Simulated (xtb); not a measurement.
# C5H10 (1-pentene) at GFN2-xTB

Aim: the energy change on altering one bond length of C5H10 (1-pentene) at GFN2-xTB, from 2 runs. 

Program for the calculation: xtb 6.7.1.

4 further runs of the same task are left out: 4 set aside as unsound or not needed.

**Measured values to compare with.**

From NIST CCCBDB, for the gas: mean polarisability 65.12 bohr³.

How close the calculation comes is told below.

## 1. Starting point

C5H10 has 15 atoms, charge 0, and is taken as a singlet. As SMILES, `C=CCCC`. The shape is that of a PBE0-D4/def2-TZVP optimisation. This is one conformer, not always the lowest.

Bond lengths: C1–C2 1.326 Å, C2–C3 1.492 Å, C3–C4 1.529 Å, C4–C5 1.519 Å, C1–H6 1.084 Å, C1–H7 1.086 Å, C2–H8 1.090 Å, C3–H9 1.097 Å, C3–H10 1.095 Å, C4–H11 1.095 Å, C4–H12 1.096 Å, C5–H13 1.094 Å, C5–H14 1.092 Å, C5–H15 1.092 Å. Some angles: C1–C2–C3 125.5°, C2–C3–C4 113.0°, C3–C4–C5 113.2°, C1–C2–H8 118.8°, C3–C2–H8 115.7°, C2–C1–H6 121.7°, C2–C1–H7 121.3°, C2–C3–H9 108.9°, C2–C3–H10 109.6°, C4–C3–H9 108.6°.

## 2. Energy and gradient at GFN2-xTB

The input, detailed.inp:

```
$chrg 0
$spin 0
$end
```

The input, mol.xyz:

```xyz
15
C5H10
C     -0.46580000     1.49490000     1.64130000
C     -0.10670000     0.24950000     1.36360000
C      0.93330000    -0.15110000     0.37160000
C      0.38280000    -1.03650000    -0.74720000
C     -0.61670000    -0.32110000    -1.63890000
H     -1.23230000     1.71660000     2.37490000
H      0.00040000     2.34080000     1.14480000
H     -0.60520000    -0.56900000     1.88270000
H      1.72840000    -0.69840000     0.89230000
H      1.39480000     0.74460000    -0.05830000
H      1.21990000    -1.40280000    -1.34990000
H     -0.08450000    -1.92340000    -0.30390000
H     -0.15770000     0.54580000    -2.12310000
H     -1.47220000     0.04110000    -1.06410000
H     -0.99240000    -0.98100000    -2.42410000
```

The run is started by

```
xtb mol.xyz -I detailed.inp --grad --gfn 2 > mol.out
```

Standard output, shortened:

```text
* xtb version 6.7.1
[...]
          :  # basis functions                  30          :
[...]
          :  # electrons                        30          :
[...]
          :  Hamiltonian                  GFN2-xTB          :
[...]
          :  net charge                          0          :
          :  unpaired electrons                  0          :
[...]
   *** convergence criteria satisfied after 10 iterations ***
[...]
         ::                     SUMMARY                     ::
         :::::::::::::::::::::::::::::::::::::::::::::::::::::
         :: total energy             -15.770271305985 Eh    ::
         :: gradient norm              0.019008848250 Eh/a0 ::
         :: HOMO-LUMO gap              5.339956079909 eV    ::
         ::.................................................::
         :: SCC energy               -16.032039658084 Eh    ::
         :: -> isotropic ES            0.002836692712 Eh    ::
         :: -> anisotropic ES          0.004915660708 Eh    ::
         :: -> anisotropic XC          0.012295894467 Eh    ::
         :: -> dispersion             -0.007825868144 Eh    ::
         :: repulsion energy           0.261768352098 Eh    ::
         :: add. restraining           0.000000000000 Eh    ::
         :: total charge              -0.000000000000 e     ::
         :::::::::::::::::::::::::::::::::::::::::::::::::::::
[...]
        15        2.0000           -0.3953245             -10.7573 (HOMO)
        16                         -0.1990847              -5.4174 (LUMO)
[...]
     #   Z          covCN         q      C6AA      α(0)
     1   6 C        2.834    -0.094    30.362     9.030
     2   6 C        2.885    -0.025    28.619     8.770
     3   6 C        3.805    -0.057    21.589     6.615
     4   6 C        3.801    -0.047    21.413     6.588
     5   6 C        3.750    -0.099    22.456     6.758
     6   1 H        0.925     0.031     2.569     2.507
     7   1 H        0.925     0.033     2.545     2.495
     8   1 H        0.925     0.028     2.619     2.531
     9   1 H        0.924     0.036     2.504     2.475
    10   1 H        0.924     0.037     2.489     2.467
    11   1 H        0.924     0.028     2.614     2.528
    12   1 H        0.924     0.030     2.589     2.516
    13   1 H        0.924     0.033     2.546     2.495
    14   1 H        0.924     0.035     2.517     2.481
[...]
     #   Z sym  total        # sym  WBO       # sym  WBO       # sym  WBO
 ---------------------------------------------------------------------------
     1   6 C    3.991 --     2 C    1.976     6 H    0.978     7 H    0.976
     2   6 C    3.991 --     1 C    1.976     3 C    1.029     8 H    0.966
     3   6 C    3.998 --     2 C    1.029     4 C    0.992    10 H    0.974
                             9 H    0.961
     4   6 C    3.998 --     5 C    1.022     3 C    0.992    12 H    0.978
                            11 H    0.978
     5   6 C    3.997 --     4 C    1.022    13 H    0.987    15 H    0.987
                            14 H    0.987
     6   1 H    0.999 --     1 C    0.978
     7   1 H    0.999 --     1 C    0.976
     8   1 H    0.999 --     2 C    0.966
     9   1 H    0.999 --     3 C    0.961
    10   1 H    0.999 --     3 C    0.974
[...]
molecular dipole:
                 x           y           z       tot (Debye)
 q only:        0.075      -0.093      -0.091
   full:        0.080      -0.108      -0.086       0.406
molecular quadrupole (traceless):
[...]
          | TOTAL ENERGY              -15.770271305985 Eh   |
          | GRADIENT NORM               0.019008848250 Eh/α |
          | HOMO-LUMO GAP               5.339956079909 eV   |
           -------------------------------------------------
[...]
```

Standard error:

```text
normal termination of xtb
```

Run time: 0.039 s. Hardware: 1 thread of Intel Xeon Platinum 8375C at 2.90GHz (Ice Lake), shared host.

## 3. The distorted shape at the same level

The input, coord:

```
$coord angs
    -0.5196690     1.6817230     1.6829580  C
    -0.1067000     0.2495000     1.3636000  C
     0.9333000    -0.1511000     0.3716000  C
     0.3828000    -1.0365000    -0.7472000  C
    -0.6167000    -0.3211000    -1.6389000  C
    -1.2861690     1.9034230     2.4165580  H
    -0.0534690     2.5276230     1.1864580  H
    -0.6052000    -0.5690000     1.8827000  H
     1.7284000    -0.6984000     0.8923000  H
     1.3948000     0.7446000    -0.0583000  H
     1.2199000    -1.4028000    -1.3499000  H
    -0.0845000    -1.9234000    -0.3039000  H
    -0.1577000     0.5458000    -2.1231000  H
    -1.4722000     0.0411000    -1.0641000  H
    -0.9924000    -0.9810000    -2.4241000  H
$end
```

The run is started by

```
xtb coord -c 0 --gfn 2 --json --grad | tee out.txt
```

Standard output, shortened:

```text
* xtb version 6.7.1
[...]
          :  # basis functions                  30          :
[...]
          :  # electrons                        30          :
[...]
          :  Hamiltonian                  GFN2-xTB          :
[...]
          :  net charge                          0          :
          :  unpaired electrons                  0          :
[...]
   *** convergence criteria satisfied after 10 iterations ***
[...]
         ::                     SUMMARY                     ::
         :::::::::::::::::::::::::::::::::::::::::::::::::::::
         :: total energy             -15.735456471954 Eh    ::
         :: gradient norm              0.186302488928 Eh/a0 ::
         :: HOMO-LUMO gap              3.520356779806 eV    ::
         ::.................................................::
         :: SCC energy               -15.960329052418 Eh    ::
         :: -> isotropic ES            0.003036690738 Eh    ::
         :: -> anisotropic ES          0.005570862195 Eh    ::
         :: -> anisotropic XC          0.013676744435 Eh    ::
         :: -> dispersion             -0.007662383453 Eh    ::
         :: repulsion energy           0.224872580465 Eh    ::
         :: add. restraining           0.000000000000 Eh    ::
         :: total charge              -0.000000000000 e     ::
         :::::::::::::::::::::::::::::::::::::::::::::::::::::
[...]
        15        2.0000           -0.3695467             -10.0559 (HOMO)
        16                         -0.2401760              -6.5355 (LUMO)
[...]
molecular dipole:
                 x           y           z       tot (Debye)
 q only:        0.105      -0.138      -0.129
   full:        0.110      -0.148      -0.120       0.561
molecular quadrupole (traceless):
[...]
          | TOTAL ENERGY              -15.735456471954 Eh   |
          | GRADIENT NORM               0.186302488928 Eh/α |
          | HOMO-LUMO GAP               3.520356779806 eV   |
           -------------------------------------------------
[...]
```

Standard error:

```text
normal termination of xtb
```

It took 0.039 s on 1 thread of Intel Xeon Platinum 8375C at 2.90GHz (Ice Lake), shared host.

## 4. Results

Level: GFN2-xTB.

| quantity | value |
| --- | --- |
| first shape: total energy | -15.77027 Eh |
| first shape: dipole moment | 0.41 D |
| first shape: HOMO energy | -10.76 eV |
| first shape: LUMO energy | -5.42 eV |
| first shape: HOMO–LUMO gap | 5.34 eV |
| first shape: dispersion energy | -20.55 kJ/mol |
| first shape: largest force on an atom | 0.453 eV/Å |
| first shape: mean polarisability (D4 model) | 62.8 bohr³ |
| distorted shape: total energy | -15.73546 Eh |
| distorted shape: dipole moment | 0.56 D |
| distorted shape: HOMO energy | -10.06 eV |
| distorted shape: LUMO energy | -6.54 eV |
| distorted shape: HOMO–LUMO gap | 3.52 eV |
| distorted shape: dispersion energy | -20.12 kJ/mol |
| distorted shape: largest force on an atom | 6.714 eV/Å |
| distorted shape: mean polarisability (D4 model) | 62.7 bohr³ |
| energy change with the C1–C2 bond stretched from 1.326 to 1.524 Å | 0.947 eV |

What this shows: With the C1–C2 bond stretched from 1.326 to 1.524 Å the energy rises by 0.95 eV (91.4 kJ/mol). The first shape isn't relaxed at this level, so the change isn't measured from a minimum. The largest force (first shape) is 0.45 eV/Å: the shape isn't a stationary point for this species at this level. The measured mean polarisability is 65.1 bohr³ (NIST CCCBDB); the computed value is 2.4 bohr³ (4 %) too low. Mulliken charges (distorted shape) run from -0.11 on C1 to +0.04 on H9.
